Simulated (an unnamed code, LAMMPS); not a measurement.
# How well does each level of theory give the bulk modulus B0 of bcc V?

Reference value: 161 GPa (measured, corrected for temperature and zero-point phonon effects, sources range from 159 to 166; as tabulated in Levämäki et al. (2014), arXiv:1402.3671).

```json
[
 {"level (code)": "MEAM library.meam-V (LAMMPS)", "value (GPa)": "157", "cell (Å³/atom)": "14.05", "error (%)": "-2.5"},
 {"level (code)": "LDA (unnamed code)", "value (GPa)": "209", "cell (Å³/atom)": "12.53", "error (%)": "+30"},
 {"level (code)": "PBE (unnamed code)", "value (GPa)": "182", "cell (Å³/atom)": "13.46", "error (%)": "+13.0"},
 {"level (code)": "PBEsol (unnamed code)", "value (GPa)": "197", "cell (Å³/atom)": "12.95", "error (%)": "+22"},
 {"level (code)": "revPBE (unnamed code)", "value (GPa)": "175", "cell (Å³/atom)": "13.69", "error (%)": "+8.7"},
 {"level (code)": "r²SCAN (unnamed code)", "value (GPa)": "194", "cell (Å³/atom)": "13.27", "error (%)": "+20"},
 {"level (code)": "PBE0 (unnamed code)", "value (GPa)": "211", "cell (Å³/atom)": "12.99", "error (%)": "+31"}
]
```

Leaving aside MEAM library.meam-V, which can be fitted to such values or carry a doubt: Closest of these to the reference: revPBE (+8.7 %). PBE0 (+31 %) misses by most. Every level misses the reference by more than 5 %. All 6 levels lie above the reference.

The crystal itself was run without spin with LDA, PBE, PBEsol, revPBE, r²SCAN, PBE0. Each level is taken at its own relaxed cell. Cutoffs and k meshes differ between the levels. The unnamed code's density-functional and Hartree–Fock values are scalar-relativistic unless marked +SOC, with PAW data made under PBE.

Empirical potentials (MEAM library.meam-V) are fitted to chosen data, which need not cover the solid at hand: agreement can be built in, and what lay outside the fit can be far off.

Differences are worked out from the printed values.

The unnamed code is a quantum-chemistry and plane-wave program.
